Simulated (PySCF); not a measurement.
# Thiirane (C₂H₄S): electronic excitations at several levels of theory

Aim: compute the electronic excitations of Thiirane (C₂H₄S) (`C1CS1`) at several levels, and see how far they spread and what each costs.

Programs: PySCF 2.14.0, with density-fitted response routines of our own. Each step states its level of theory. These are calculated values for one molecule in the gas phase, unless marked as measured. Atoms count from 0, in the outputs and in this text.

**Measured values to compare with.**

NIST CCCBDB Release 22 (SRD 101), experimental dipoles reports, for the gas: dipole moment 1.85 D.

From NIST CCCBDB Release 22 (SRD 101), experimental polarizabilities, for the gas: polarisability 6.91 Å³.

The runs below are set against these values where they give the same quantity.

## (1) Starting geometry

7 atoms, charge 0, multiplicity 1; geometry from: MMFF94s.

Bonds of the start (Å): C0–C1 1.50, C1–S2 1.73, S2–C0 1.73, C0–H3 1.08, C0–H4 1.08, C1–H5 1.08, C1–H6 1.08.

## (2) Optimising the geometry at PBE0-D3(BJ)/def2-SVP

The job: settings as JSON, then the geometry in Å.

```
{"job": {"xc": "PBE0", "basis": "def2-SVP", "d3": "d3bj", "grid": 1, "kind": "geom"}, "charge": 0, "multiplicity": 1}
C      0.748149    -0.059587    -0.028912
C     -0.747618    -0.035995    -0.062346
S     -0.005999     1.076658     1.027937
H      1.239619    -0.894914     0.453491
H      1.288965     0.364544    -0.865366
H     -1.236890     0.404377    -0.921829
H     -1.286228    -0.855081     0.397025
```

Command:

```console
$ OMP_NUM_THREADS=1 python probes_run.py task.json out
```

The driver reads the jobs from task.json and runs them one after another.

The program printed:

```text
step   0  E = -476.36365026  max force = 0.046729
step   1  E = -476.36937336  max force = 0.002977
step   2  E = -476.36951696  max force = 0.001405
step   3  E = -476.36952597  max force = 0.000801
step   4  E = -476.36952929  max force = 0.000164
optimisation converged
```

Wall time 6.2 s (1 thread of Arm Neoverse V2, shared host); peak memory 0.29 GiB.

Step by step:

```
step  energy from step 0 (eV)  largest force component (eV/Å)
   0                   0.0000                          2.4029
   1                  -0.1557                          0.1531
   2                  -0.1596                          0.0722
   3                  -0.1599                          0.0412
   4                  -0.1600                          0.0084
```

Distances of close pairs at the start and the end, largest changes first:

```
 bond  before (Å)  after (Å)  change (Å)
C0–S2       1.725      1.808      +0.083
C1–S2       1.725      1.808      +0.082
C0–C1       1.496      1.479      -0.017
C0–H4       1.083      1.095      +0.012
C1–H5       1.083      1.095      +0.012
C0–H3       1.083      1.095      +0.012
C1–H6       1.083      1.095      +0.012
```

The next job starts from the end point, and lists it.

```
                         at the end point                  value
  point group (found at 0.08 Å tolerance)                    C2v
rotational constants (GHz, main isotopes)  22.036, 10.891, 8.084
                        dipole moment (D)                   1.87
```

## (3) Ultraviolet spectrum: PBE0/def2-SVP

The job: settings as JSON, then the geometry in Å.

```
{"job": {"kind": "uv", "xc": "PBE0", "basis": "def2-SVP"}, "charge": 0, "multiplicity": 1}
C      0.739736    -0.062859    -0.031929
C     -0.738994    -0.040082    -0.066568
S     -0.008023     1.140306     1.091251
H      1.235134    -0.914589     0.445938
H      1.285721     0.357442    -0.883094
H     -1.231440     0.396169    -0.942013
H     -1.282139    -0.875759     0.387141
```

Method: TDDFT PBE0/def2-SVP, vertical, gas phase, core orbitals frozen in the response.

The program printed:

```text
coarse grid: 6280 points
cycle   1  E = -476.3099291365  dE =  2.614e-01  |g| = 1.494e-01  |ddm| = 2.718e+00
cycle   2  E = -476.3142324647  dE = -4.303e-03  |g| = 1.151e-01  |ddm| = 4.923e-01
cycle   3  E = -476.3183755746  dE = -4.143e-03  |g| = 2.816e-02  |ddm| = 2.311e-01
cycle   4  E = -476.3185335817  dE = -1.580e-04  |g| = 1.576e-02  |ddm| = 4.327e-02
cycle   5  E = -476.3185992873  dE = -6.571e-05  |g| = 2.308e-03  |ddm| = 1.616e-02
cycle   6  E = -476.3186007582  dE = -1.471e-06  |g| = 2.617e-04  |ddm| = 3.660e-03
final grid: 55656 points
cycle   7  E = -476.3657991034  dE = -5.059e-06  |g| = 7.455e-03  |ddm| = 1.843e-02
cycle   8  E = -476.3657775248  dE =  2.158e-05  |g| = 1.141e-02  |ddm| = 1.874e-02
cycle   9  E = -476.3658140307  dE = -3.651e-05  |g| = 3.995e-04  |ddm| = 1.240e-02
cycle  10  E = -476.3658140843  dE = -5.366e-08  |g| = 3.621e-05  |ddm| = 6.719e-04
cycle  11  E = -476.3658140846  dE = -2.746e-10  |g| = 1.544e-05  |ddm| = 5.333e-05
converged SCF energy = -476.3658140846

Static polarisability (au): isotropic 33.709, principal 26.943 33.691 40.492

Singlet excitations
state   eV       nm        f      main configurations
  1   5.1434    241.1   0.00000   H->L 1.00
  2   6.9792    177.6   0.00199   H->L+1 0.97
  3   7.6879    161.3   0.00396   H->L+3 0.97
  4   7.7176    160.7   0.01896   H->L+2 0.94
  5   8.3614    148.3   0.00000   H->L+4 1.00
  6   8.6411    143.5   0.05454   H-2->L 0.90
  7   8.7620    141.5   0.10999   H-1->L 0.70, H-2->L+1 0.16, H-2->L+3 0.09
  8   9.3161    133.1   0.08367   H-1->L+1 0.89
  9   9.6661    128.3   0.00813   H-3->L 0.98
 10   9.9355    124.8   0.06736   H-2->L+1 0.74, H-2->L+3 0.18

Triplet excitations (Tamm-Dancoff, eV): 4.5655 6.0211 6.6103 6.9258
```

It took 2.7 s on 1 thread of Arm Neoverse V2, shared host; peak memory 0.34 GiB.

The orbitals next to the gap, with their largest atomic shares:

```
orbital      eV                      atoms
 HOMO−3  -10.74  C0 24 %, C1 24 %, H4 13 %
 HOMO−2   -9.21  S2 38 %, C1 29 %, C0 29 %
 HOMO−1   -9.01  S2 56 %, C0 18 %, C1 18 %
   HOMO   -6.41                    S2 90 %
   LUMO    0.65  S2 46 %, C0 22 %, C1 22 %
 LUMO+1    1.88  S2 16 %, C1 14 %, C0 14 %
 LUMO+2    2.59  H3 18 %, H6 18 %, H5 18 %
```

With each of the 10 states as a Gaussian band of 0.4 eV half-width at 1/e, the curve within the window shown has maxima at 160 nm (ε 950), 141 nm (ε 7,000) L/(mol cm). Beyond the last state computed it falls off for lack of states. The curve at chosen wavelengths:

(nm, ε (L/mol/cm)): (121, 1615), (127, 3568), (133, 4580), (139, 6504), (145, 5472), (151, 1510), (157, 865), (163, 868), (169, 411), (175, 152), (181, 80), (187, 37), (193, 11), (200, 2), (206, 0), (212, 0), (218, 0), (224, 0), (230, 0), (236, 0), (242, 0), (248, 0), (254, 0), (260, 0), (266, 0), (272, 0)

Further results of this job:

```
           property  computed  measured
  dipole moment (D)      1.87      1.85
polarisability (Å³)      5.00      6.91
 HOMO–LUMO gap (eV)      7.06         –
      −ε(HOMO) (eV)      6.41         –
```

Measured: gas; NIST CCCBDB Release 22 (SRD 101), experimental dipoles; gas; NIST CCCBDB Release 22 (SRD 101), experimental polarizabilities.

## (4) TDDFT and polarisability: PBE0/def2-TZVP

Settings changed since step 3:

```diff
@@ -1,2 +1,2 @@
-{"job": {"kind": "uv", "xc": "PBE0", "basis": "def2-SVP"}, "charge": 0, "multiplicity": 1}
+{"job": {"kind": "uv", "xc": "PBE0", "basis": "def2-TZVP"}, "charge": 0, "multiplicity": 1}
 C      0.739736    -0.062859    -0.031929
```

Method: TDDFT PBE0/def2-TZVP, vertical, gas phase, core orbitals frozen in the response.

The program printed:

```text
coarse grid: 6280 points
cycle   1  E = -476.5840904212  dE =  2.745e-01  |g| = 1.818e-01  |ddm| = 1.955e+00
cycle   2  E = -476.5883560475  dE = -4.266e-03  |g| = 1.503e-01  |ddm| = 3.967e-01
cycle   3  E = -476.5948689307  dE = -6.513e-03  |g| = 2.647e-02  |ddm| = 1.776e-01
cycle   4  E = -476.5949772128  dE = -1.083e-04  |g| = 5.201e-03  |ddm| = 2.099e-02
cycle   5  E = -476.5949816887  dE = -4.476e-06  |g| = 2.289e-03  |ddm| = 5.210e-03
final grid: 55656 points
cycle   6  E = -476.5912138617  dE = -2.513e-05  |g| = 4.993e-03  |ddm| = 2.409e-02
cycle   7  E = -476.5912086331  dE =  5.229e-06  |g| = 6.311e-03  |ddm| = 6.124e-03
cycle   8  E = -476.5912179498  dE = -9.317e-06  |g| = 1.048e-03  |ddm| = 4.578e-03
cycle   9  E = -476.5912182815  dE = -3.317e-07  |g| = 5.627e-05  |ddm| = 8.748e-04
cycle  10  E = -476.5912182823  dE = -7.491e-10  |g| = 1.863e-05  |ddm| = 6.863e-05
converged SCF energy = -476.5912182823

Static polarisability (au): isotropic 39.996, principal 32.497 39.787 47.706

Singlet excitations
state   eV       nm        f      main configurations
  1   4.8867    253.7   0.00000   H->L 0.99
  2   6.4670    191.7   0.00980   H->L+1 0.94
  3   7.0309    176.3   0.00196   H->L+2 0.94
  4   7.3764    168.1   0.02934   H->L+3 0.94
  5   7.6810    161.4   0.00000   H->L+4 0.99
  6   8.1333    152.4   0.01994   H-2->L 0.91
  7   8.2323    150.6   0.09902   H-1->L 0.70, H-2->L+1 0.19
  8   8.7068    142.4   0.07296   H-1->L+1 0.91
  9   9.3499    132.6   0.01162   H-3->L 0.98
 10   9.3703    132.3   0.16500   H-2->L+1 0.70, H-2->L+2 0.14, H-1->L 0.09

Triplet excitations (Tamm-Dancoff, eV): 4.3606 5.5561 6.3125 6.6468
```

Wall time 6 s (1 thread of Arm Neoverse V2, shared host); peak memory 0.48 GiB.

In short: HOMO -6.54 eV, LUMO 0.24 eV; lowest singlet 4.89 eV.

## (5) TDDFT and polarisability: PBE0/aug-cc-pVDZ

Settings changed since step 4:

```diff
@@ -1,2 +1,2 @@
-{"job": {"kind": "uv", "xc": "PBE0", "basis": "def2-TZVP"}, "charge": 0, "multiplicity": 1}
+{"job": {"kind": "uv", "xc": "PBE0", "basis": "aug-cc-pVDZ"}, "charge": 0, "multiplicity": 1}
 C      0.739736    -0.062859    -0.031929
```

Method: TDDFT PBE0/aug-cc-pVDZ, vertical, gas phase, core orbitals frozen in the response.

The program printed:

```text
coarse grid: 6280 points
cycle   1  E = -476.5456554552  dE =  2.990e-01  |g| = 1.585e-01  |ddm| = 5.487e+00
cycle   2  E = -476.5492123803  dE = -3.557e-03  |g| = 1.374e-01  |ddm| = 8.122e-01
cycle   3  E = -476.5553134018  dE = -6.101e-03  |g| = 2.099e-02  |ddm| = 3.690e-01
cycle   4  E = -476.5553892008  dE = -7.580e-05  |g| = 1.302e-02  |ddm| = 5.659e-02
cycle   5  E = -476.5554319127  dE = -4.271e-05  |g| = 3.529e-03  |ddm| = 2.678e-02
cycle   6  E = -476.5554357261  dE = -3.813e-06  |g| = 3.357e-04  |ddm| = 5.632e-03
final grid: 55656 points
cycle   7  E = -476.5625937366  dE = -3.595e-06  |g| = 8.077e-03  |ddm| = 7.674e-02
cycle   8  E = -476.5625653846  dE =  2.835e-05  |g| = 1.277e-02  |ddm| = 3.590e-02
cycle   9  E = -476.5626111197  dE = -4.574e-05  |g| = 4.663e-04  |ddm| = 2.123e-02
cycle  10  E = -476.5626112037  dE = -8.399e-08  |g| = 4.266e-05  |ddm| = 9.926e-04
cycle  11  E = -476.5626112041  dE = -4.620e-10  |g| = 2.067e-05  |ddm| = 1.648e-04
converged SCF energy = -476.5626112041

Static polarisability (au): isotropic 44.042, principal 38.246 42.122 51.759

Singlet excitations
state   eV       nm        f      main configurations
  1   4.8992    253.1   0.00000   H->L 0.89, H->L+4 0.10
  2   5.5689    222.6   0.00011   H->L+1 0.98
  3   5.8763    211.0   0.03567   H->L+3 0.99
  4   6.1091    203.0   0.04042   H->L+2 0.99
  5   6.3525    195.2   0.00000   H->L+4 0.87, H->L 0.10
  6   7.2321    171.4   0.00144   H->L+5 0.99
  7   7.3066    169.7   0.02438   H->L+6 0.97
  8   7.7526    159.9   0.00000   H->L+7 0.97
  9   7.7677    159.6   0.00141   H->L+8 0.98
 10   7.9203    156.5   0.01018   H-1->L+1 0.87

Triplet excitations (Tamm-Dancoff, eV): 4.4521 5.2137 5.6038 5.9943
```

Wall time 5 s (1 thread of Arm Neoverse V2, shared host); peak memory 0.45 GiB.

In short: HOMO -6.58 eV, LUMO -0.03 eV; lowest singlet 4.90 eV.

## (6) Excited states and response: PBE0/aug-cc-pVTZ

Settings changed since step 5:

```diff
@@ -1,2 +1,2 @@
-{"job": {"kind": "uv", "xc": "PBE0", "basis": "aug-cc-pVDZ"}, "charge": 0, "multiplicity": 1}
+{"job": {"kind": "uv", "xc": "PBE0", "basis": "aug-cc-pVTZ"}, "charge": 0, "multiplicity": 1}
 C      0.739736    -0.062859    -0.031929
```

Method: TDDFT PBE0/aug-cc-pVTZ, vertical, gas phase, core orbitals frozen in the response.

The program printed:

```text
coarse grid: 6280 points
cycle   1  E = -476.5832126630  dE =  2.776e-01  |g| = 1.755e-01  |ddm| = 4.987e+00
cycle   2  E = -476.5871217691  dE = -3.909e-03  |g| = 1.520e-01  |ddm| = 6.836e-01
cycle   3  E = -476.5938938847  dE = -6.772e-03  |g| = 2.272e-02  |ddm| = 2.814e-01
cycle   4  E = -476.5939863224  dE = -9.244e-05  |g| = 7.089e-03  |ddm| = 4.071e-02
cycle   5  E = -476.5939945135  dE = -8.191e-06  |g| = 3.574e-03  |ddm| = 1.461e-02
cycle   6  E = -476.5939979961  dE = -3.483e-06  |g| = 9.468e-04  |ddm| = 5.942e-03
final grid: 55656 points
cycle   7  E = -476.5961045767  dE = -2.878e-05  |g| = 9.391e-03  |ddm| = 2.117e-01
cycle   8  E = -476.5960688458  dE =  3.573e-05  |g| = 1.464e-02  |ddm| = 3.324e-02
cycle   9  E = -476.5961254964  dE = -5.665e-05  |g| = 7.471e-04  |ddm| = 2.032e-02
cycle  10  E = -476.5961256775  dE = -1.811e-07  |g| = 7.143e-05  |ddm| = 1.161e-03
cycle  11  E = -476.5961256787  dE = -1.148e-09  |g| = 2.942e-05  |ddm| = 1.396e-04
cycle  12  E = -476.5961256789  dE = -2.397e-10  |g| = 7.188e-06  |ddm| = 5.186e-05
converged SCF energy = -476.5961256789

Static polarisability (au): isotropic 44.766, principal 39.200 42.802 52.297

Singlet excitations
state   eV       nm        f      main configurations
  1   4.8393    256.2   0.00000   H->L 0.88, H->L+4 0.11
  2   5.5707    222.6   0.00037   H->L+1 0.98
  3   5.8564    211.7   0.03630   H->L+3 0.98
  4   6.0863    203.7   0.03845   H->L+2 0.98
  5   6.3169    196.3   0.00000   H->L+4 0.85, H->L 0.11
  6   7.1222    174.1   0.00027   H->L+5 0.98
  7   7.1246    174.0   0.02298   H->L+6 0.97
  8   7.5209    164.9   0.00141   H->L+7 0.98
  9   7.5456    164.3   0.00000   H->L+8 0.96
 10   7.8201    158.5   0.06014   H-1->L 0.45, H->L+9 0.38

Triplet excitations (Tamm-Dancoff, eV): 4.3744 5.1926 5.5929 5.9697
```

Run time: 16 s. Hardware: 1 thread of Arm Neoverse V2, shared host; peak memory 0.8 GiB.

This run: HOMO -6.60 eV, LUMO -0.08 eV; lowest singlet 4.84 eV.

## (7) Excited states and response: PBE0/def2-TZVPD

Settings changed since step 6:

```diff
@@ -1,2 +1,2 @@
-{"job": {"kind": "uv", "xc": "PBE0", "basis": "aug-cc-pVTZ"}, "charge": 0, "multiplicity": 1}
+{"job": {"kind": "uv", "xc": "PBE0", "basis": "def2-TZVPD"}, "charge": 0, "multiplicity": 1}
 C      0.739736    -0.062859    -0.031929
```

Level: TDDFT PBE0/def2-TZVPD, vertical, gas phase, core orbitals frozen in the response.

The program printed:

```text
coarse grid: 6280 points
cycle   1  E = -476.5850790900  dE =  2.742e-01  |g| = 1.810e-01  |ddm| = 1.940e+00
cycle   2  E = -476.5889780954  dE = -3.899e-03  |g| = 1.523e-01  |ddm| = 4.296e-01
cycle   3  E = -476.5957493148  dE = -6.771e-03  |g| = 2.754e-02  |ddm| = 1.903e-01
cycle   4  E = -476.5958687117  dE = -1.194e-04  |g| = 5.675e-03  |ddm| = 2.958e-02
cycle   5  E = -476.5958734256  dE = -4.714e-06  |g| = 2.894e-03  |ddm| = 6.644e-03
final grid: 55656 points
cycle   6  E = -476.5921050639  dE = -2.763e-05  |g| = 4.135e-03  |ddm| = 9.414e-02
cycle   7  E = -476.5921032562  dE =  1.808e-06  |g| = 4.433e-03  |ddm| = 7.322e-03
cycle   8  E = -476.5921073578  dE = -4.102e-06  |g| = 1.136e-03  |ddm| = 3.756e-03
cycle   9  E = -476.5921077472  dE = -3.894e-07  |g| = 6.189e-05  |ddm| = 9.756e-04
cycle  10  E = -476.5921077481  dE = -9.364e-10  |g| = 1.853e-05  |ddm| = 1.126e-04
converged SCF energy = -476.5921077481

Static polarisability (au): isotropic 44.716, principal 39.185 42.753 52.211

Singlet excitations
state   eV       nm        f      main configurations
  1   4.7783    259.5   0.00000   H->L 0.95
  2   5.8342    212.5   0.00473   H->L+1 0.96
  3   6.0550    204.8   0.03089   H->L+2 0.95
  4   6.3496    195.3   0.05429   H->L+3 0.99
  5   6.6188    187.3   0.00000   H->L+4 0.95
  6   7.4796    165.8   0.00256   H->L+5 0.95
  7   7.7367    160.3   0.00000   H->L+6 1.00
  8   7.8505    157.9   0.05549   H-1->L 0.76, H-2->L+1 0.12
  9   7.9057    156.8   0.00484   H-2->L 0.87
 10   8.0027    154.9   0.05734   H->L+7 0.96

Triplet excitations (Tamm-Dancoff, eV): 4.3012 5.2254 5.8864 6.1499
```

Run time: 8.2 s. Hardware: 1 thread of Arm Neoverse V2, shared host; peak memory 0.57 GiB.

In short: HOMO -6.59 eV, LUMO -0.05 eV; lowest singlet 4.78 eV.

## (8) Excited states and response: PBE0/6-31+G*

Settings changed since step 7:

```diff
@@ -1,2 +1,2 @@
-{"job": {"kind": "uv", "xc": "PBE0", "basis": "def2-TZVPD"}, "charge": 0, "multiplicity": 1}
+{"job": {"kind": "uv", "xc": "PBE0", "basis": "6-31+G*"}, "charge": 0, "multiplicity": 1}
 C      0.739736    -0.062859    -0.031929
```

Method: TDDFT PBE0/6-31+G*, vertical, gas phase, core orbitals frozen in the response.

The program printed:

```text
coarse grid: 6280 points
cycle   1  E = -476.5579519467  dE =  2.918e-01  |g| = 1.623e-01  |ddm| = 2.619e+00
cycle   2  E = -476.5622071612  dE = -4.255e-03  |g| = 1.341e-01  |ddm| = 7.972e-01
cycle   3  E = -476.5682980447  dE = -6.091e-03  |g| = 2.268e-02  |ddm| = 2.950e-01
cycle   4  E = -476.5683982100  dE = -1.002e-04  |g| = 1.288e-02  |ddm| = 3.811e-02
cycle   5  E = -476.5684405161  dE = -4.231e-05  |g| = 3.340e-03  |ddm| = 1.835e-02
cycle   6  E = -476.5684438106  dE = -3.294e-06  |g| = 2.535e-04  |ddm| = 9.725e-03
final grid: 55656 points
cycle   7  E = -476.5313763838  dE = -1.643e-06  |g| = 7.968e-03  |ddm| = 2.967e-02
cycle   8  E = -476.5313506944  dE =  2.569e-05  |g| = 1.236e-02  |ddm| = 2.315e-02
cycle   9  E = -476.5313939176  dE = -4.322e-05  |g| = 3.724e-04  |ddm| = 1.673e-02
cycle  10  E = -476.5313939639  dE = -4.636e-08  |g| = 3.411e-05  |ddm| = 1.229e-03
cycle  11  E = -476.5313939642  dE = -2.475e-10  |g| = 1.457e-05  |ddm| = 9.954e-05
converged SCF energy = -476.5313939642

Static polarisability (au): isotropic 38.605, principal 33.483 36.399 45.932

Singlet excitations
state   eV       nm        f      main configurations
  1   4.8701    254.6   0.00000   H->L 0.95
  2   5.8007    213.7   0.00412   H->L+1 0.96
  3   6.1959    200.1   0.03383   H->L+2 0.95
  4   6.5851    188.3   0.04684   H->L+3 1.00
  5   6.6441    186.6   0.00000   H->L+4 0.94
  6   7.5198    164.9   0.03844   H->L+5 0.96
  7   7.8837    157.3   0.01000   H->L+6 0.98
  8   7.9165    156.6   0.00343   H->L+7 0.84, H-2->L 0.15
  9   7.9542    155.9   0.00000   H->L+8 0.98
 10   8.0128    154.7   0.05569   H-1->L 0.68, H-2->L+1 0.24

Triplet excitations (Tamm-Dancoff, eV): 4.4099 5.2587 6.0272 6.4133
```

Run time: 2.9 s. Hardware: 1 thread of Arm Neoverse V2, shared host; peak memory 0.39 GiB.

This run: HOMO -6.54 eV, LUMO 0.03 eV; lowest singlet 4.87 eV.

## (9) Comparing the runs: electronic excitations

Excitations and ground-state properties, with basis size and wall time:

```
             run  lowest singlet (eV)  brightest (eV)      f  gap (eV)  α (Å³)  μ (D)  functions   time
   PBE0/def2-SVP                 5.14            8.76  0.110      7.06    5.00   1.87         66  2.7 s
  PBE0/def2-TZVP                 4.89            9.37  0.165      6.78    5.93   1.91        123    6 s
PBE0/aug-cc-pVDZ                 4.90            6.11  0.040      6.55    6.53   1.96        109    5 s
PBE0/aug-cc-pVTZ                 4.84            7.82  0.060      6.52    6.63   1.91        234   16 s
 PBE0/def2-TZVPD                 4.78            8.00  0.057      6.54    6.63   1.89        156  8.2 s
    PBE0/6-31+G*                 4.87            8.01  0.056      6.57    5.72   2.11         66  2.9 s
```

Measured dipole: 1.85 D (gas; NIST CCCBDB Release 22 (SRD 101), experimental dipoles).

Measured polarisability: 6.91 Å³ (gas; NIST CCCBDB Release 22 (SRD 101), experimental polarizabilities).

## (10) What came out

| quantity | value |
| --- | --- |
| point group | C2v |
| rotational constants (main isotopes) | 22.04, 10.89, 8.08 GHz |
| lowest singlet (PBE0/def2-SVP) | 5.14 eV (241 nm), f = 0.000 |
| brightest single state of those computed | state 7, 8.76 eV, f = 0.110 |
| lowest triplet | 4.57 eV |
| range of the lowest singlet | 4.78 to 5.14 eV |

**Reading.** Single values in the summary come from the first run of each kind that ended normally (PBE0/def2-SVP), which need not be the best level. The optimisation took 4 steps and gained 0.160 eV; among the close pairs (by a distance rule), C0–S2 changed most, from 1.725 to 1.808 Å. The first singlet state (HOMO→LUMO 1.00) lies at 5.14 eV and is dark; of the 10 states computed, the strongest absorption comes from state 7 at 8.76 eV (the last state computed is bright too, and its partners may lie past the list). The lowest triplet lies 0.58 eV below the lowest singlet (triplets in Tamm-Dancoff, singlets in full TDDFT). States above −ε(HOMO) lie where TDDFT describes them poorly and they hang on the basis; the brightest is among them. The basis of PBE0/def2-SVP has no diffuse functions, so Rydberg states are missing and the high states are unreliable. The dipole moment, 1.87 D, compares with 1.85 D measured. The polarisability is 28 % below the measured 6.91 Å³. The lowest singlet runs from 4.78 eV (PBE0/def2-TZVPD) to 5.14 eV (PBE0/def2-SVP), while the orbital gap spans 6.52 to 7.06 eV. The lowest state need not be the same one in every run. The runs solved for a few states only, so the brightest column depends on that window. For the measured dipole, PBE0/def2-SVP misses least (0.02 D, 2.7 s) and PBE0/6-31+G* most (0.26 D, 2.9 s). For the measured polarisability, PBE0/aug-cc-pVTZ misses least (0.28 Å³, 16 s) and PBE0/def2-SVP most (1.91 Å³, 2.7 s). One molecule ranks no method: errors cancel, and vibration and temperature are missing from all runs.
